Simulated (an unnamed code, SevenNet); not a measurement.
Rock-salt SrSe: properties by level of theory

Reference values: lattice constant a 6.234 Å (measured, room temperature, not corrected to a static lattice; as tabulated in Lucero et al. (2012), arXiv:1111.4515).

```csv
level (code),lattice constant a (Å),bulk modulus (GPa)
SevenNet-l3i5 (SevenNet),6.301,41.3
LDA (unnamed code),6.122,50.0
PBE (unnamed code),6.295,41.2
r²SCAN (unnamed code),6.274,44.8
```

Machine-learned potentials (SevenNet-l3i5) are trained on DFT data, which may include these solids.

The unnamed code's density-functional and Hartree–Fock values are scalar-relativistic unless marked +SOC, with PAW data made under PBE.

The unnamed code is a first-principles code.
